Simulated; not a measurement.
Formation enthalpy of some silicides

Method: PBE-D4 (unnamed code, PAW). In Mg₂Si an interatomic distance lies near a switch of the D4 dispersion term, which can move the relaxed cell. References are measured values at room or unstated temperature, uncorrected unless marked, so that the deviations hold thermal and zero-point effects besides the level's error.

Values in eV/atom.

```tsv
solid	reference	PBE-D4	deviation (eV/atom)
C11b MoSi₂	-0.496	-0.626	-0.130
C11b WSi₂	-0.283	-0.453	-0.170
A15 Mo₃Si	-0.324	-0.378	-0.054
B20 (FeSi-type) FeSi	-0.400	-0.644	-0.244
antifluorite Mg₂Si	-0.269	-0.213	+0.056
fluorite CoSi₂	-0.362	-0.569	-0.207
```

Over these 6 solids the mean deviation is -0.125 eV/atom, the mean absolute deviation 0.144 eV/atom (median 0.150 eV/atom), and the worst case B20 (FeSi-type) FeSi at -0.244 eV/atom; the value is too low in 5 of 6 cases.

Spin–orbit coupling is left out, also for the solids with elements from indium on (C11b WSi2); its size isn't shown.

Formation is from the elements' reference phases, gases as molecules.

Differences are worked out from the printed values.

The solid named is at each level's own relaxed cell; a reference phase can be a single point on another level's cell. The unnamed code's density-functional and Hartree–Fock values are scalar-relativistic unless marked +SOC, with PAW data made under PBE.

Not in this set, of the silicides and borides with a reference value in our tables and a result at some level: 34 for no value at PBE-D4 (not run, a failed fit, an unstable or unbound cell, or a value held back for tests); 12 for a reference of another kind, counted apart; 4 for a doubt noted on the run at PBE-D4; 3 for a run that failed a test (PBE-D4); 1 for a run that ended without the magnetic order (PBE-D4). These can be a level's best or worst cases. At least 8 more with a reference value are held back for tests. Solids without a released value at any level aren't counted. Sums of energies from LAMMPS, tight-binding programs and other DFT programs aren't taken. Layered and molecular crystals are counted apart.

References as tabulated in Wang et al. (2021), doi:10.1038/s41598-021-94550-5; the CRC Handbook.
